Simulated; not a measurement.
According to LDA in a plane-wave PAW code, Cu in the fcc (Cu type) structure (Fm-3m) relaxes to a = 3.518 Å. Cu has 12 nearest neighbours from 2.49 Å (cuboctahedral).

Electronic character: metallic (no gap).

Measured, for comparison: a (Å) 3.595 [static lattice; 0 K; as given in Gábor I. Csonka, John P. Perdew, Adrienn Ruzsinszky et al., Physical Review B (2009), arXiv:0903.4037] against 3.518. The calculation is for a static lattice.

The LDA relaxation kept the symmetry of its start. The run is not spin-polarised.

Potentials: the later of the program's two PAW sets.
